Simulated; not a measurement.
**N2 (singlet): one geometry, many settings at distance N1–N2 = 0.854 Å**

What do other methods and options give for N2 (singlet) at this geometry, and how long do they take?

Computed with an electronic-structure code, Gaussian basis. Level: the settings change from run to run.

23 further runs of the same task are left out: 15 that didn't finish, 8 set aside as unsound or not needed.

## Step 1: The system

The geometry derives from a PBE0/def2-TZVP stationary point (not a proven minimum). One bond is set to the value named and the two fragments are kept rigid.

2 atoms, charge 0, spin multiplicity 1.

Atoms are counted from 1 here; the program's logs count them from 0.

Bond lengths: N1–N2 0.854 Å.

## Step 2: CCSD(T) on RHF/STO-3G

File in.yaml:

```yaml
crystal:
  periodic: [false, false, false]
  atoms:
    - {symbol: N, position_ang: [0.000000, 0.000000, 0.000000]}
    - {symbol: N, position_ang: [0.000000, 0.000000, 0.854000]}
basis:
  gaussian: {orbitals: STO-3G, point_charges: [{charge: -1.00, position_ang: [3.268, -0.636, 0.771]}]}
magnetization: {spin_polarized: false}
correlation: {method: ccsd_t, electrons: all, diis_vectors: 1}
scf: {omitted_lower_state_checks: [cluster_reference]}
```

Started as:

```console
> dft run in.yaml --threads 1 --pin off --events-out ev --progress --plain --max-ram 2393MiB
```

The log of the run:

```text
Functional definition: HF
  name "HF"
  cite "Fock, Z. Phys. 61, 126 (1930) doi:10.1007/BF01340294"
  parent pbe
  exchange = exact_x
  correlation = 0
these checks for a lower state are left out or cut short: cluster_reference
133 factors; integrals over basis functions are off by at most 9.3e-6 eV
mean field evaluation 1: about -2911.6658 eV, gradient 2.5e0 eV
mean field evaluation 2: about -2911.6752 eV, gradient 2.4e0 eV
mean field evaluation 4: about -2911.6806 eV, gradient 9.6e-2 eV
mean field evaluation 8: about -2911.6806 eV, gradient 1.5e-6 eV
mean field -2911.68057809 eV, -107.0022876368 hartree, gradient 1.5e-6 eV, S^2 0.000000; 0 other end points of the search recorded, 0 dependent functions left out
reference -2911.68057809 eV, -107.0022876368 hartree; 7, 7 occupied and 3, 3 virtual orbitals, 133 factors
second order -2.36710468 eV of doubles, -0.00000000 eV of singles
cycle   1  -2.52287844 eV  change   -1.6e-1 eV  update   2.3e-2
cycle   2  -2.57350144 eV  change   -5.1e-2 eV  update   8.3e-3
cycle   3  -2.57800599 eV  change   -4.5e-3 eV  update   1.9e-3
cycle   4  -2.57867118 eV  change   -6.7e-4 eV  update   5.1e-4
cycle   5  -2.57848283 eV  change    1.9e-4 eV  update   7.1e-5
cycle   6  -2.57839041 eV  change    9.2e-5 eV  update   2.6e-5
cycle   7  -2.57837083 eV  change    2.0e-5 eV  update   8.7e-6
cycle   8  -2.57836310 eV  change    7.7e-6 eV  update   3.3e-6
perturbative correction -0.02471588 eV, -0.0009082918 hartree
Total energy: -2914.28365707 eV, -107.0979490249 hartree
Checks for a lower state left out: cluster_reference
```

Wall time 0.06 s (1 thread of Arm Neoverse V1, shared host).

From the report: correlation -2.6031 eV; T1 0.001; largest double amplitude 0.09.

## Step 3: BCCD on UHF/6-31G

File in.yaml:

```yaml
crystal:
  periodic: [false, false, false]
  atoms:
    - {symbol: N, position_ang: [0.000000, 0.000000, 0.000000]}
    - {symbol: N, position_ang: [0.000000, 0.000000, 0.854000]}
basis:
  gaussian: {orbitals: 6-31G, point_charges: [{charge: -1.00, position_ang: [4.239, 0.128, 0.711]}]}
magnetization: {spin_polarized: true, initial_magnetization: 0}
correlation: {method: bccd, electrons: valence, diis_vectors: 1}
scf: {lower_state_search: off}
output: {forces: true}
```

The command is unchanged.

The log of the run (excerpt; [...] marks lines left out):

```text
Functional definition: HF
  name "HF"
  cite "Fock, Z. Phys. 61, 126 (1930) doi:10.1007/BF01340294"
  parent pbe
[...]
266 factors; integrals over basis functions are off by at most 7.1e-5 eV
[...]
a density is far from that of the atoms, so the factors are made again for it
292 factors; integrals over basis functions are off by at most 2.4e-5 eV
[...]
mean field -2953.58636567 eV, -108.5422969258 hartree, gradient 1.2e-6 eV, S^2 0.000000; 1 other end points of the search recorded, 0 dependent functions left out
2 core orbitals not correlated: weight in the atoms' cores, before any rotation towards them, 1.000 or more for the frozen orbitals, at most 0.000 for the correlated occupied ones
reference -2953.58636567 eV, -108.5422969258 hartree; 5, 5 occupied and 11, 11 virtual orbitals, 292 factors
second order -4.64145548 eV of doubles, -0.00000000 eV of singles
cycle   1  -4.63228314 eV  change    9.2e-3 eV  update   3.8e-2
[...]
cycle   8  -4.75796914 eV  change   -7.7e-6 eV  update   4.8e-6
[...]
Total energy: -2958.34433482 eV, -108.7171490666 hartree
Atom 0 at     0.000000     0.000000     0.000000 Å, force     0.046773     0.001412  -104.617159 eV/Å
Atom 1 at     0.000000     0.000000     0.854000 Å, force     0.005097     0.000154   104.624832 eV/Å
Dipole moment:     0.040492     0.001223     0.004809 e Å
Checks for a lower state left out: starts, cluster_reference, orbital_swaps, neighbouring_geometries, increment
```

It took 0.45 s on 1 thread of Arm Neoverse V1, shared host.

From the report: ⟨S²⟩ of the determinant 0.000 (pure singlet: 0.00); correlation -4.7580 eV; largest double amplitude 0.06.

## Step 4: BCCD on RHF/cc-pVDZ

File in.yaml:

```yaml
crystal:
  periodic: [false, false, false]
  atoms:
    - {symbol: N, position_ang: [0.000000, 0.000000, 0.000000]}
    - {symbol: N, position_ang: [0.000000, 0.000000, 0.854000]}
basis:
  gaussian: {orbitals: cc-pVDZ}
magnetization: {spin_polarized: false}
correlation: {method: bccd, electrons: outside_noble_gas}
scf: {lower_state_search: light}
```

The command is unchanged.

The log of the run (excerpt; [...] marks lines left out):

```text
Functional definition: HF
  name "HF"
  cite "Fock, Z. Phys. 61, 126 (1930) doi:10.1007/BF01340294"
  parent pbe
[...]
274 factors; integrals over basis functions are off by at most 1.8e-4 eV
[...]
mean field -2956.44450650 eV, -108.6473316637 hartree, gradient 1.3e-6 eV, S^2 0.000000; 0 other end points of the search recorded, 0 dependent functions left out
2 core orbitals not correlated: weight in the atoms' cores, before any rotation towards them, 1.000 or more for the frozen orbitals, at most 0.000 for the correlated occupied ones
reference -2956.44450650 eV, -108.6473316637 hartree; 5, 5 occupied and 21, 21 virtual orbitals, 274 factors
second order -6.64797457 eV of doubles, -0.00000000 eV of singles
cycle   1  -6.86634792 eV  change   -2.2e-1 eV  update   3.8e-2
[...]
cycle   7  -7.01600115 eV  change   -5.1e-6 eV  update   3.4e-6
Total energy: -2963.46050765 eV, -108.9051649504 hartree
```

Run time: 0.21 s. Hardware: 1 thread of Arm Neoverse V1, shared host.

From the report: correlation -7.0160 eV; largest double amplitude 0.06.

## Step 5: CASCI(2,5)/6-31G

File in.yaml:

```yaml
crystal:
  periodic: [false, false, false]
  atoms:
    - {symbol: N, position_ang: [0.000000, 0.000000, 0.000000]}
    - {symbol: N, position_ang: [0.000000, 0.000000, 0.854000]}
basis:
  gaussian: {orbitals: 6-31G}
correlation: {active_space: {window: {electrons: 2, orbitals: 5}, fixed_orbitals: true, states: [{multiplicity: 1, weights: [0.5, 1, 1, 1]}, {multiplicity: 3, weights: [1]}], root: 0}}
output: {forces: true}
```

Launched as before.

The log of the run (excerpt; [...] marks lines left out):

```text
Functional definition: HF
  name "HF"
  cite "Fock, Z. Phys. 61, 126 (1930) doi:10.1007/BF01340294"
  parent pbe
[...]
403 factors; integrals over basis functions are off by at most 2.0e-8 eV
[...]
mean field -2953.52115136 eV, -108.5399003441 hartree, gradient 6.6e-7 eV, S^2 0.000000; 0 other end points of the search recorded, 0 dependent functions left out
reference -2953.52115136 eV, -108.5399003441 hartree; 7, 7 occupied and 11, 11 virtual orbitals, 403 factors
state -2953.61069261 eV, -108.5431909242 hartree
state -2938.53861491 eV, -107.9893022849 hartree
state -2938.53861491 eV, -107.9893022849 hartree
state -2927.39276383 eV, -107.5796998125 hartree
state -2940.59348764 eV, -108.0648174649 hartree
[...]
Total energy: -2953.61069261 eV, -108.5431909242 hartree
Atom 0 at     0.000000     0.000000     0.000000 Å, force     0.000000     0.000000   -99.298329 eV/Å
Atom 1 at     0.000000     0.000000     0.854000 Å, force    -0.000000     0.000000    99.298329 eV/Å
Dipole moment:     0.000000     0.000000    -0.000000 e Å
```

Run time: 0.18 s. Hardware: 1 thread of Arm Neoverse V1, shared host.

From the report: 7 determinants; active occupations (of the averaged states) 1.11, 0.44, 0.22, 0.22, 0.00.

## Step 6: MP2 on RHF/aug-cc-pVDZ

File in.yaml:

```yaml
crystal:
  periodic: [false, false, false]
  atoms:
    - {symbol: N, position_ang: [0.000000, 0.000000, 0.000000]}
    - {symbol: N, position_ang: [0.000000, 0.000000, 0.854000]}
basis:
  gaussian: {orbitals: aug-cc-pVDZ}
magnetization: {spin_polarized: false}
correlation: {method: mp2, electrons: outside_noble_gas}
accuracy: high
scf: {lower_state_search: light}
```

The command is unchanged.

The log of the run:

```text
Functional definition: HF
  name "HF"
  cite "Fock, Z. Phys. 61, 126 (1930) doi:10.1007/BF01340294"
  parent pbe
  exchange = exact_x
  correlation = 0
795 factors; integrals over basis functions are off by at most 3.0e-9 eV
mean field evaluation 1: about -2956.0011 eV, gradient 1.8e1 eV
mean field evaluation 2: about -2956.0045 eV, gradient 1.8e1 eV
mean field evaluation 4: about -2956.6281 eV, gradient 8.2e-1 eV
mean field evaluation 8: about -2956.6299 eV, gradient 2.5e-8 eV
mean field -2956.62989045 eV, -108.6541443985 hartree, gradient 5.6e-9 eV, S^2 0.000000; 0 other end points of the search recorded, 0 dependent functions left out
2 core orbitals not correlated: weight in the atoms' cores, before any rotation towards them, 1.000 or more for the frozen orbitals, at most 0.000 for the correlated occupied ones
reference -2956.62989045 eV, -108.6541443985 hartree; 5, 5 occupied and 39, 39 virtual orbitals, 795 factors
second order -6.90255985 eV of doubles, -0.00000000 eV of singles
Total energy: -2963.53245030 eV, -108.9078087941 hartree
```

Wall time 0.33 s (1 thread of Arm Neoverse V1, shared host).

## Step 7: CCSD(T)/cc-pVDZ

File in.yaml:

```yaml
crystal:
  periodic: [false, false, false]
  atoms:
    - {symbol: N, position_ang: [0.000000, 0.000000, 0.000000]}
    - {symbol: N, position_ang: [0.000000, 0.000000, 0.854000]}
basis:
  gaussian: {orbitals: cc-pVDZ}
magnetization: {spin_polarized: false}
hamiltonian: {xc: {name: r2SCAN}}
correlation: {method: ccsd_t, electrons: outside_noble_gas}
scf: {omitted_lower_state_checks: [cluster_reference]}
```

Same command.

The log of the run (excerpt; [...] marks lines left out):

```text
Functional definition: r2SCAN
  name "r2SCAN"
  cite "Furness, Kaplan, Ning, Perdew & Sun, J. Phys. Chem. Lett. 11, 8208 (2020) doi:10.1021/acs.jpclett.0c02405"
  cite "Furness, Kaplan, Ning, Perdew & Sun, J. Phys. Chem. Lett. 11, 9248 (2020) doi:10.1021/acs.jpclett.0c03077"
  parent r2scan
[...]
274 factors; integrals over basis functions are off by at most 1.8e-4 eV
[...]
mean field -2969.61346280 eV, -109.1312818817 hartree, gradient 3.5e-7 eV, S^2 0.000000; 0 other end points of the search recorded, 0 dependent functions left out
2 core orbitals not correlated: weight in the atoms' cores, before any rotation towards them, 1.000 or more for the frozen orbitals, at most 0.000 for the correlated occupied ones
reference -2956.30218640 eV, -108.6421014964 hartree; 5, 5 occupied and 21, 21 virtual orbitals, 274 factors
second order -6.77350711 eV of doubles, -0.10106592 eV of singles
cycle   1  -6.97755955 eV  change   -1.1e-1 eV  update   3.8e-2
[...]
cycle   7  -7.13085931 eV  change   -5.1e-6 eV  update   2.7e-6
perturbative correction -0.17651213 eV, -0.0064867013 hartree
Total energy: -2963.60955784 eV, -108.9106424438 hartree
Checks for a lower state left out: cluster_reference
```

Run time: 0.87 s. Hardware: 1 thread of Arm Neoverse V1, shared host.

From the report: correlation -7.3074 eV; T1 0.006; largest double amplitude 0.06. The orbitals are Kohn-Sham ones, so correlation energy and T1 don't compare with those on Hartree-Fock orbitals.

## Step 8: CISDT/6-31G

File in.yaml:

```yaml
crystal:
  periodic: [false, false, false]
  atoms:
    - {symbol: N, position_ang: [0.000000, 0.000000, 0.000000]}
    - {symbol: N, position_ang: [0.000000, 0.000000, 0.854000]}
basis:
  gaussian: {orbitals: 6-31G, fitting: {mean_field: def2-universal-jkfit}, point_charges: [{charge: -0.50, position_ang: [4.331, -0.059, -0.691]}]}
correlation: {active_space: {ras: {orbitals: [5, 0, 11], electrons: 10, max_holes: 3, max_particles: 3}, fixed_orbitals: true}}
```

Same command.

The log of the run:

```text
Functional definition: HF
  name "HF"
  cite "Fock, Z. Phys. 61, 126 (1930) doi:10.1007/BF01340294"
  parent pbe
  exchange = exact_x
  correlation = 0
154 factors; integrals over basis functions are off by at most 2.4e-3 eV
mean field evaluation 1: about -2953.2130 eV, gradient 1.2e1 eV
mean field evaluation 2: about -2953.5272 eV, gradient 2.2e0 eV
mean field evaluation 4: about -2953.5409 eV, gradient 9.1e-2 eV
mean field -2953.54089823 eV, -108.5406260281 hartree, gradient 9.6e-6 eV, S^2 0.000000; 0 other end points of the search recorded, 0 dependent functions left out
reference -2953.54089823 eV, -108.5406260281 hartree; 7, 7 occupied and 11, 11 virtual orbitals, 154 factors
state -2958.17233599 eV, -108.7108282265 hartree
Total energy: -2958.17233599 eV, -108.7108282265 hartree
```

Run time: 0.45 s. Hardware: 1 thread of Arm Neoverse V1, shared host.

From the report: 68,036 determinants.

## Step 9: CCSDT on RHF/def2-SVP

File in.yaml:

```yaml
crystal:
  periodic: [false, false, false]
  atoms:
    - {symbol: N, position_ang: [0.000000, 0.000000, 0.000000]}
    - {symbol: N, position_ang: [0.000000, 0.000000, 0.854000]}
basis:
  gaussian: {orbitals: def2-SVP}
magnetization: {spin_polarized: false}
correlation: {method: ccsdt, electrons: valence}
scf: {lower_state_search: light}
```

The command is unchanged.

The log of the run (excerpt; [...] marks lines left out):

```text
Functional definition: HF
  name "HF"
  cite "Fock, Z. Phys. 61, 126 (1930) doi:10.1007/BF01340294"
  parent pbe
[...]
487 factors; integrals over basis functions are off by at most 2.0e-7 eV
[...]
mean field -2953.91209273 eV, -108.5542671741 hartree, gradient 2.8e-6 eV, S^2 0.000000; 0 other end points of the search recorded, 0 dependent functions left out
2 core orbitals not correlated: weight in the atoms' cores, before any rotation towards them, 1.000 or more for the frozen orbitals, at most 0.000 for the correlated occupied ones
reference -2953.91209273 eV, -108.5542671741 hartree; 5, 5 occupied and 21, 21 virtual orbitals, 487 factors
second order -6.81085578 eV of doubles, -0.00000000 eV of singles
cycle   1  -7.00768948 eV  change   -2.0e-1 eV  update   4.9e-2
[...]
cycle  11  -7.35160526 eV  change   -1.1e-6 eV  update   1.9e-7
Total energy: -2961.26369798 eV, -108.8244336843 hartree
```

Run time: 0.69 s. Hardware: 1 thread of Arm Neoverse V1, shared host.

From the report: correlation -7.3516 eV; T1 0.006; largest double amplitude 0.06.

## Step 10: CCSDT(Q) on UHF/6-31G

File in.yaml:

```yaml
crystal:
  periodic: [false, false, false]
  atoms:
    - {symbol: N, position_ang: [0.000000, 0.000000, 0.000000]}
    - {symbol: N, position_ang: [0.000000, 0.000000, 0.854000]}
basis:
  gaussian: {orbitals: 6-31G}
magnetization: {spin_polarized: true, initial_magnetization: 0}
correlation: {method: ccsdt_q, electrons: all}
scf: {lower_state_search: off}
```

Same command.

The log of the run (excerpt; [...] marks lines left out):

```text
Functional definition: HF
  name "HF"
  cite "Fock, Z. Phys. 61, 126 (1930) doi:10.1007/BF01340294"
  parent pbe
[...]
403 factors; integrals over basis functions are off by at most 2.0e-8 eV
[...]
mean field -2953.52115136 eV, -108.5399003441 hartree, gradient 2.7e-6 eV, S^2 0.000000; 0 other end points of the search recorded, 0 dependent functions left out
reference -2953.52115136 eV, -108.5399003441 hartree; 7, 7 occupied and 11, 11 virtual orbitals, 403 factors
second order -4.70225277 eV of doubles, -0.00000000 eV of singles
cycle   1  -4.68268407 eV  change    2.0e-2 eV  update   4.5e-2
[...]
cycle   9  -4.91166802 eV  change    3.6e-7 eV  update   1.5e-6
perturbative correction -0.01693444 eV, -0.0006223292 hartree
Total energy: -2958.44975383 eV, -108.7210231440 hartree
Checks for a lower state left out: stability, starts, cluster_reference, orbital_swaps, neighbouring_geometries, increment
```

Wall time 3.9 s (1 thread of Arm Neoverse V1, shared host).

From the report: ⟨S²⟩ of the determinant 0.000 (pure singlet: 0.00); correlation -4.9286 eV; T1 0.005; largest double amplitude 0.06.

## Step 11: The runs in one table

```csv
level,correlated,functions,energy (eV),time
CCSD(T) on RHF/STO-3G (beside a point charge),all,10,-2914.2837,0.06 s
BCCD on UHF/6-31G (beside a point charge),valence,18,-2958.3443,0.45 s
BCCD on RHF/cc-pVDZ,outside noble gas,28,-2963.4605,0.21 s
"CASCI(2,5)/6-31G (lowest root of an average)",,18,-2953.6107,0.18 s
MP2 on RHF/aug-cc-pVDZ,outside noble gas,46,-2963.5325,0.33 s
CCSD(T)/cc-pVDZ (on r2SCAN orbitals),outside noble gas,28,-2963.6096,0.87 s
CISDT/6-31G (beside a point charge),outside noble gas,18,-2958.1723,0.45 s
CCSDT on RHF/def2-SVP,valence,28,-2961.2637,0.69 s
CCSDT(Q) on UHF/6-31G,all,18,-2958.4498,3.9 s
```

## Step 12: Results

| quantity | value |
| --- | --- |
| runs | 9 |
| quickest | CCSD(T) on RHF/STO-3G (beside a point charge), 0.06 s |
| slowest | CCSDT(Q) on UHF/6-31G, 3.9 s |

Total energies in different bases, with other cores or another treatment of relativity can't be set against each other. CCSDT(Q) on UHF/6-31G took 65 times as long as CCSD(T) on RHF/STO-3G (beside a point charge); the jobs differ in more than the method.
